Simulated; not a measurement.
# BSiH₂ (quartet): wB97M-V, B2PLYP over vertical spin and charge gaps, def2-QZVPP

Aim: run BSiH₂ (quartet) with these functionals over vertical spin and charge gaps, and hold them against the top wave-function level at the same points.

Method: def2-QZVPP, all electrons in the functionals, frozen cores in the correlation of double hybrids and RPA; program: unnamed code, Gaussian basis.

Plan: wB97M-V, B2PLYP, at charge 0, quartet; charge 0, doublet; charge 0, sextet; charge 1, triplet; charge 1, quintet.

## Step 1: The system

The geometry is a PBE0/def2-TZVP stationary point (not a proven minimum).

4 atoms, charge 0, spin multiplicity 4.

Atoms are counted from 1 here; the program's logs count them from 0.

Bond lengths: Si1–B2 1.993 Å, B2–H3 1.191 Å, B2–H4 1.191 Å. Angles: Si1–B2–H3 115.4°, Si1–B2–H4 115.4°, H3–B2–H4 129.2°.

No dispersion term is added; wB97M-V holds VV10 nonlocal correlation.

The geometry shown and the zero of energy belong to the point charge 0, quartet. The yardstick, UCCSD(T), and other wave-function levels (R restricted, U unrestricted, valence and pair active spaces) come from earlier runs.

## Step 2: wB97M-V, charge 0, quartet

Input file in.yaml:

```yaml
crystal:
  periodic: [false, false, false]
  atoms:
    - {symbol: Si, position_ang: [0.000000, 0.000000, 0.649966]}
    - {symbol: B, position_ang: [0.000000, 0.000000, -1.342837]}
    - {symbol: H, position_ang: [0.000000, -1.075954, -1.853888]}
    - {symbol: H, position_ang: [0.000000, 1.075954, -1.853888]}
basis:
  gaussian: {orbitals: "def2-QZVPP.json"}
magnetization: {spin_polarized: true, initial_magnetization: 3}
hamiltonian: {xc: {name: wB97M-V}}
output: {orbitals: {seedname: orbitals}}
```

Started as:

```sh
dft run in.yaml --threads 2 --pin off --events-out ev --progress --plain --max-ram 24576MiB --backend cuda --devices 0, --max-vram 18GiB
```

The log of the run:

```text
Functional definition: wB97M-V
  name "wB97M-V"
  cite "Mardirossian & Head-Gordon, J. Chem. Phys. 144, 214110 (2016) doi:10.1063/1.4952647"
  cite "Becke, J. Chem. Phys. 107, 8554 (1997) doi:10.1063/1.475007"
  cite "Vydrov & Van Voorhis, J. Chem. Phys. 133, 244103 (2010) doi:10.1063/1.3521275"
  # Of w^i u^j: cxij and so on, Table III.
  parameter omega = 0.3/bohr
  parameter cx = 0.15
  parameter cx01 = 1.007
  parameter cx10 = 0.259
  parameter css00 = 0.443
  parameter css04 = -1.437
  parameter css10 = -4.535
  parameter css20 = -3.390
  parameter css43 = 4.278
  parameter cos00 = 1.000
  parameter cos10 = 1.358
  parameter cos20 = 2.924
  parameter cos21 = -8.812
  parameter cos60 = -1.390
  parameter cos61 = 9.142
  parameter b = 6.0
  parameter c = 0.01
  gx(w, u) = 1 - cx + cx01*u + cx10*w
  gss(w, u) = css00 + css04*u^4 + css10*w + css20*w^2 + css43*w^4*u^3
  gos(w, u) = cos00 + cos10*w + (cos20 + cos21*u)*w^2 + (cos60 + cos61*u)*w^6
  exchange = spin_sum(e_x_unif_sr(omega)*gx(b97_w, b97_u_x)) + cx*exact_x_sr(omega) + exact_x_lr(omega)
  correlation = spin_sum(e_c_pw_mod_same_spin*gss(b97_w, b97_u_same))
      + integral(e_c_pw_mod_opposite_spin*gos(b97_w_opposite, b97_u_opposite)) + vv10(b, c)
678 factors; their error is unknown
180 factors; integrals over basis functions are off by at most 5.0e-5 eV
mean field evaluation 1: about -8579.8921 eV, gradient 1.4e1 eV
mean field evaluation 2: about -8580.6967 eV, gradient 9.9e0 eV
mean field evaluation 4: about -8581.3465 eV, gradient 5.0e-1 eV
mean field evaluation 8: about -8581.3611 eV, gradient 5.6e-2 eV
mean field evaluation 16: about -8581.3623 eV, gradient 2.7e-4 eV
mean field -8581.36232093 eV, -315.3592486379 hartree, gradient 3.3e-5 eV, S^2 3.751612; 0 other end points of the search recorded, 0 dependent functions left out
reference -8581.36236726 eV, -315.3592503406 hartree; 12, 9 occupied and 175, 178 virtual orbitals, 678 factors
Total energy: -8581.36236726 eV, -315.3592503406 hartree
```

Wall time 6 s (1 × H100 (card shared with other runs) with 2 threads of AMD EPYC 7R13, shared host); peak host memory 0.88 GiB.

From the report: ⟨S²⟩ of the determinant 3.752 (pure quartet: 3.75).

## Step 3: wB97M-V, charge 0, doublet

in.yaml, as its differences from that of step 2:

```diff
@@ -9,3 +9,3 @@
   gaussian: {orbitals: "def2-QZVPP.json"}
-magnetization: {spin_polarized: true, initial_magnetization: 3}
+magnetization: {spin_polarized: true, initial_magnetization: 1}
 hamiltonian: {xc: {name: wB97M-V}}
```

The command is unchanged.

The log of the run:

```text
Functional definition: wB97M-V
  name "wB97M-V"
  cite "Mardirossian & Head-Gordon, J. Chem. Phys. 144, 214110 (2016) doi:10.1063/1.4952647"
  cite "Becke, J. Chem. Phys. 107, 8554 (1997) doi:10.1063/1.475007"
  cite "Vydrov & Van Voorhis, J. Chem. Phys. 133, 244103 (2010) doi:10.1063/1.3521275"
  # Of w^i u^j: cxij and so on, Table III.
  parameter omega = 0.3/bohr
  parameter cx = 0.15
  parameter cx01 = 1.007
  parameter cx10 = 0.259
  parameter css00 = 0.443
  parameter css04 = -1.437
  parameter css10 = -4.535
  parameter css20 = -3.390
  parameter css43 = 4.278
  parameter cos00 = 1.000
  parameter cos10 = 1.358
  parameter cos20 = 2.924
  parameter cos21 = -8.812
  parameter cos60 = -1.390
  parameter cos61 = 9.142
  parameter b = 6.0
  parameter c = 0.01
  gx(w, u) = 1 - cx + cx01*u + cx10*w
  gss(w, u) = css00 + css04*u^4 + css10*w + css20*w^2 + css43*w^4*u^3
  gos(w, u) = cos00 + cos10*w + (cos20 + cos21*u)*w^2 + (cos60 + cos61*u)*w^6
  exchange = spin_sum(e_x_unif_sr(omega)*gx(b97_w, b97_u_x)) + cx*exact_x_sr(omega) + exact_x_lr(omega)
  correlation = spin_sum(e_c_pw_mod_same_spin*gss(b97_w, b97_u_same))
      + integral(e_c_pw_mod_opposite_spin*gos(b97_w_opposite, b97_u_opposite)) + vv10(b, c)
678 factors; their error is unknown
180 factors; integrals over basis functions are off by at most 5.0e-5 eV
mean field evaluation 1: about -8580.1960 eV, gradient 1.8e1 eV
mean field evaluation 2: about -8581.5771 eV, gradient 1.3e1 eV
mean field evaluation 4: about -8582.6753 eV, gradient 5.9e-1 eV
mean field evaluation 8: about -8582.6895 eV, gradient 3.1e-2 eV
mean field evaluation 16: about -8582.6905 eV, gradient 6.4e-5 eV
mean field -8582.69047340 eV, -315.4080573407 hartree, gradient 6.4e-5 eV, S^2 0.751728; 3 other end points of the search recorded, 0 dependent functions left out
reference -8582.69052108 eV, -315.4080590933 hartree; 11, 10 occupied and 176, 177 virtual orbitals, 678 factors
Total energy: -8582.69052108 eV, -315.4080590933 hartree
```

Wall time 9 s (1 × H100 (card shared with other runs) with 2 threads of AMD EPYC 7R13, shared host); peak host memory 0.87 GiB.

From the report: ⟨S²⟩ of the determinant 0.752 (pure doublet: 0.75).

From charge 0, quartet: -128.1 kJ/mol.

## Step 4: wB97M-V, charge 0, sextet

in.yaml, as its differences from that of step 3:

```diff
@@ -9,3 +9,3 @@
   gaussian: {orbitals: "def2-QZVPP.json"}
-magnetization: {spin_polarized: true, initial_magnetization: 1}
+magnetization: {spin_polarized: true, initial_magnetization: 5}
 hamiltonian: {xc: {name: wB97M-V}}
```

Same command.

The log of the run:

```text
Functional definition: wB97M-V
  name "wB97M-V"
  cite "Mardirossian & Head-Gordon, J. Chem. Phys. 144, 214110 (2016) doi:10.1063/1.4952647"
  cite "Becke, J. Chem. Phys. 107, 8554 (1997) doi:10.1063/1.475007"
  cite "Vydrov & Van Voorhis, J. Chem. Phys. 133, 244103 (2010) doi:10.1063/1.3521275"
  # Of w^i u^j: cxij and so on, Table III.
  parameter omega = 0.3/bohr
  parameter cx = 0.15
  parameter cx01 = 1.007
  parameter cx10 = 0.259
  parameter css00 = 0.443
  parameter css04 = -1.437
  parameter css10 = -4.535
  parameter css20 = -3.390
  parameter css43 = 4.278
  parameter cos00 = 1.000
  parameter cos10 = 1.358
  parameter cos20 = 2.924
  parameter cos21 = -8.812
  parameter cos60 = -1.390
  parameter cos61 = 9.142
  parameter b = 6.0
  parameter c = 0.01
  gx(w, u) = 1 - cx + cx01*u + cx10*w
  gss(w, u) = css00 + css04*u^4 + css10*w + css20*w^2 + css43*w^4*u^3
  gos(w, u) = cos00 + cos10*w + (cos20 + cos21*u)*w^2 + (cos60 + cos61*u)*w^6
  exchange = spin_sum(e_x_unif_sr(omega)*gx(b97_w, b97_u_x)) + cx*exact_x_sr(omega) + exact_x_lr(omega)
  correlation = spin_sum(e_c_pw_mod_same_spin*gss(b97_w, b97_u_same))
      + integral(e_c_pw_mod_opposite_spin*gos(b97_w_opposite, b97_u_opposite)) + vv10(b, c)
678 factors; their error is unknown
180 factors; integrals over basis functions are off by at most 5.0e-5 eV
mean field evaluation 1: about -8573.8570 eV, gradient 1.0e1 eV
mean field evaluation 2: about -8574.4874 eV, gradient 4.2e0 eV
mean field evaluation 4: about -8574.6106 eV, gradient 3.6e-1 eV
mean field evaluation 8: about -8574.6210 eV, gradient 1.1e-1 eV
mean field evaluation 16: about -8574.6214 eV, gradient 7.8e-5 eV
mean field -8574.62137183 eV, -315.1115233276 hartree, gradient 2.9e-6 eV, S^2 8.754477; 1 other end points of the search recorded, 0 dependent functions left out
reference -8574.62141649 eV, -315.1115249687 hartree; 13, 8 occupied and 174, 179 virtual orbitals, 678 factors
Total energy: -8574.62141649 eV, -315.1115249687 hartree
```

It took 9.5 s on 1 × H100 (card shared with other runs) with 2 threads of AMD EPYC 7R13, shared host; peak host memory 0.9 GiB.

From the report: ⟨S²⟩ of the determinant 8.754 (pure sextet: 8.75).

From charge 0, quartet: +650.4 kJ/mol.

## Step 5: wB97M-V, charge 1, triplet

in.yaml, as its differences from that of step 4:

```diff
@@ -9,3 +9,4 @@
   gaussian: {orbitals: "def2-QZVPP.json"}
-magnetization: {spin_polarized: true, initial_magnetization: 5}
+total_charge: 1
+magnetization: {spin_polarized: true, initial_magnetization: 2}
 hamiltonian: {xc: {name: wB97M-V}}
```

The command is unchanged.

The log of the run:

```text
Functional definition: wB97M-V
  name "wB97M-V"
  cite "Mardirossian & Head-Gordon, J. Chem. Phys. 144, 214110 (2016) doi:10.1063/1.4952647"
  cite "Becke, J. Chem. Phys. 107, 8554 (1997) doi:10.1063/1.475007"
  cite "Vydrov & Van Voorhis, J. Chem. Phys. 133, 244103 (2010) doi:10.1063/1.3521275"
  # Of w^i u^j: cxij and so on, Table III.
  parameter omega = 0.3/bohr
  parameter cx = 0.15
  parameter cx01 = 1.007
  parameter cx10 = 0.259
  parameter css00 = 0.443
  parameter css04 = -1.437
  parameter css10 = -4.535
  parameter css20 = -3.390
  parameter css43 = 4.278
  parameter cos00 = 1.000
  parameter cos10 = 1.358
  parameter cos20 = 2.924
  parameter cos21 = -8.812
  parameter cos60 = -1.390
  parameter cos61 = 9.142
  parameter b = 6.0
  parameter c = 0.01
  gx(w, u) = 1 - cx + cx01*u + cx10*w
  gss(w, u) = css00 + css04*u^4 + css10*w + css20*w^2 + css43*w^4*u^3
  gos(w, u) = cos00 + cos10*w + (cos20 + cos21*u)*w^2 + (cos60 + cos61*u)*w^6
  exchange = spin_sum(e_x_unif_sr(omega)*gx(b97_w, b97_u_x)) + cx*exact_x_sr(omega) + exact_x_lr(omega)
  correlation = spin_sum(e_c_pw_mod_same_spin*gss(b97_w, b97_u_same))
      + integral(e_c_pw_mod_opposite_spin*gos(b97_w_opposite, b97_u_opposite)) + vv10(b, c)
678 factors; their error is unknown
180 factors; integrals over basis functions are off by at most 5.0e-5 eV
mean field evaluation 1: about -8567.9024 eV, gradient 2.8e1 eV
mean field evaluation 2: about -8569.6337 eV, gradient 2.4e1 eV
mean field evaluation 4: about -8573.7971 eV, gradient 1.1e0 eV
mean field evaluation 8: about -8573.8299 eV, gradient 1.0e-1 eV
mean field evaluation 16: about -8573.8314 eV, gradient 4.0e-4 eV
mean field -8573.83144414 eV, -315.0824940205 hartree, gradient 2.9e-5 eV, S^2 2.003350; 1 other end points of the search recorded, 0 dependent functions left out
reference -8573.83149266 eV, -315.0824958034 hartree; 11, 9 occupied and 176, 178 virtual orbitals, 678 factors
Total energy: -8573.83149266 eV, -315.0824958034 hartree
```

Run time: 6 s. Hardware: 1 × H100 (card shared with other runs) with 2 threads of AMD EPYC 7R13, shared host; peak host memory 0.88 GiB.

From the report: ⟨S²⟩ of the determinant 2.003 (pure triplet: 2.00).

From charge 0, quartet: +726.6 kJ/mol.

## Step 6: wB97M-V, charge 1, quintet

in.yaml, as its differences from that of step 5:

```diff
@@ -10,3 +10,3 @@
 total_charge: 1
-magnetization: {spin_polarized: true, initial_magnetization: 2}
+magnetization: {spin_polarized: true, initial_magnetization: 4}
 hamiltonian: {xc: {name: wB97M-V}}
```

The command is unchanged.

The log of the run:

```text
Functional definition: wB97M-V
  name "wB97M-V"
  cite "Mardirossian & Head-Gordon, J. Chem. Phys. 144, 214110 (2016) doi:10.1063/1.4952647"
  cite "Becke, J. Chem. Phys. 107, 8554 (1997) doi:10.1063/1.475007"
  cite "Vydrov & Van Voorhis, J. Chem. Phys. 133, 244103 (2010) doi:10.1063/1.3521275"
  # Of w^i u^j: cxij and so on, Table III.
  parameter omega = 0.3/bohr
  parameter cx = 0.15
  parameter cx01 = 1.007
  parameter cx10 = 0.259
  parameter css00 = 0.443
  parameter css04 = -1.437
  parameter css10 = -4.535
  parameter css20 = -3.390
  parameter css43 = 4.278
  parameter cos00 = 1.000
  parameter cos10 = 1.358
  parameter cos20 = 2.924
  parameter cos21 = -8.812
  parameter cos60 = -1.390
  parameter cos61 = 9.142
  parameter b = 6.0
  parameter c = 0.01
  gx(w, u) = 1 - cx + cx01*u + cx10*w
  gss(w, u) = css00 + css04*u^4 + css10*w + css20*w^2 + css43*w^4*u^3
  gos(w, u) = cos00 + cos10*w + (cos20 + cos21*u)*w^2 + (cos60 + cos61*u)*w^6
  exchange = spin_sum(e_x_unif_sr(omega)*gx(b97_w, b97_u_x)) + cx*exact_x_sr(omega) + exact_x_lr(omega)
  correlation = spin_sum(e_c_pw_mod_same_spin*gss(b97_w, b97_u_same))
      + integral(e_c_pw_mod_opposite_spin*gos(b97_w_opposite, b97_u_opposite)) + vv10(b, c)
678 factors; their error is unknown
180 factors; integrals over basis functions are off by at most 5.0e-5 eV
mean field evaluation 1: about -8566.8731 eV, gradient 1.7e1 eV
mean field evaluation 2: about -8568.0204 eV, gradient 1.0e1 eV
mean field evaluation 4: about -8568.6377 eV, gradient 4.9e-1 eV
mean field evaluation 8: about -8568.6451 eV, gradient 8.3e-2 eV
mean field evaluation 16: about -8568.6453 eV, gradient 5.5e-4 eV
mean field -8568.64529752 eV, -314.8919066474 hartree, gradient 1.8e-5 eV, S^2 6.005317; 2 other end points of the search recorded, 0 dependent functions left out
reference -8568.64534409 eV, -314.8919083588 hartree; 12, 8 occupied and 175, 179 virtual orbitals, 678 factors
Total energy: -8568.64534409 eV, -314.8919083588 hartree
```

Run time: 4.9 s. Hardware: 1 × H100 (card shared with other runs) with 2 threads of AMD EPYC 7R13, shared host; peak host memory 0.88 GiB.

From the report: ⟨S²⟩ of the determinant 6.005 (pure quintet: 6.00).

From charge 0, quartet: +1227.0 kJ/mol.

[end of part 1 of 2]
